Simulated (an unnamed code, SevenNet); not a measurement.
# How well does each level of theory give the formation enthalpy of zinc-blende AlSb?

Reference value: -0.260 ± 0.005 eV/atom (measured, 298 K, copied from a table, unchecked, no zero-point or thermal correction; as tabulated in Wang et al. (2021), doi:10.1038/s41598-021-94550-5).

Question: Put these levels in order of the formation enthalpy that they give for zinc-blende AlSb, smallest first: PBE0 (unnamed code), SevenNet-0, r²SCAN (unnamed code).

Answer: PBE0 (-0.311 eV/atom), r²SCAN (-0.271 eV/atom), SevenNet-0 (-0.185 eV/atom)

Differences against the reference: SevenNet-0 +0.075 eV/atom, r²SCAN -0.011 eV/atom, PBE0 -0.051 eV/atom.

The reference isn't brought to a static lattice, while the calculations are for one, so the differences are not the levels' errors alone.  Density-functional levels without +SOC have no spin–orbit coupling, which shifts binding energies of heavy elements. Each level is taken at its own relaxed cell. Cutoffs and k meshes differ between the levels. The unnamed code's density-functional and Hartree–Fock values are scalar-relativistic unless marked +SOC, with PAW data made under PBE.

Machine-learned potentials (SevenNet-0) are trained on DFT data: a solid inside that data is no test of them.

Differences are worked out from the printed values.
